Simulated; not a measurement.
A calculation on 2H WS₂ returned lattice constant a 3.170 Å, lattice parameter c 12.491 Å, equilibrium volume per atom 18.12 Å³/atom.

For reference: lattice constant a 3.153 Å (measured, 300 K, no zero-point or thermal correction; as tabulated in arXiv:1605.07067); lattice parameter c 12.323 Å (measured, 300 K, not corrected to a static lattice; as tabulated in arXiv:1605.07067).

**Question.** Which level of theory produced these numbers?
A) rVV10
B) r²SCAN+rVV10
C) PBEsol
D) r²SCAN

**Answer.** B, r²SCAN+rVV10

The others give: PBEsol 3.146 Å, 12.694 Å, 18.14 Å³/atom; r²SCAN 3.182 Å, 13.074 Å, 19.10 Å³/atom; rVV10 3.214 Å, 12.480 Å, 18.60 Å³/atom.

Unless a cell is named, each level is at its own relaxed cell (PBEsol 18.14, r²SCAN 19.10, r²SCAN+rVV10 18.12, rVV10 18.60 Å³/atom).

Caveats: the cell comes from a level without a dispersion term, which matters for the spacing of layers, chains or molecules (PBEsol, r²SCAN). The program's density-functional and Hartree–Fock values are scalar-relativistic unless marked +SOC, with PAW data made under PBE.
